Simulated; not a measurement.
In r²SCAN in a plane-wave PAW code, BN in the zinc blende structure (F-43m) relaxes to a = 3.609 Å. B has 4 nearest neighbours from 1.56 Å (tetrahedral); N has 4 nearest neighbours from 1.56 Å (tetrahedral). Its formation energy from the elements is -1.31 eV/atom, with no fitted shifts.

The Kohn–Sham gap is 4.99 eV (indirect). The valence maximum lies at Γ and the conduction minimum at X (3 equivalent valleys). The screened hybrid HSE06 puts the gap at 5.79 eV. The electron mass is 0.29, 0.29, 0.87 mₑ (principal values).

An equation-of-state fit gives a bulk modulus of 391 GPa. The relaxed-ion elastic constants in GPa are C11 = 824, C12 = 175, C44 = 467. The elastic constants imply a Debye temperature near 1940 K. Perturbation theory gives ε∞ = 4.46. Letting the ions move raises it to ε0 = 6.94. Born charges are B +1.98, N -1.98 e. The phonon dispersion is stable (no imaginary branch). Without the LO–TO term the highest mode at Γ lies at 1042 cm⁻¹. Bader charges are B +2.25, N -2.25 e.

Measured, for comparison: gap (eV) 6.20 [room temperature; 300 K; as given in arXiv:1206.3780] against 4.99; HSE06 5.79; a (Å) 3.593 [static lattice; 0 K; as given in Tamar Goldzak, Xiao Wang, Hong-Zhou Ye et al., The Journal of Chemical Physics (2022), arXiv:2208.04865] against 3.609; B₀ (GPa) 410 [static lattice; 0 K; as given in Daniel Mejia-Rodriguez, S. B. Trickey, Physical review. B. (2018), arXiv:1807.09216] against 391. The calculation is for a static lattice.

The r²SCAN relaxation kept the symmetry of its start. The references are the lowest solids computed at this level, not always the standard phases (solids in place of the gases).

Potentials: the earlier of the program's two PAW sets. The files were generated under PBE; for other functionals the program regenerates the frozen cores, and for LDA and PBEsol the local potential too.
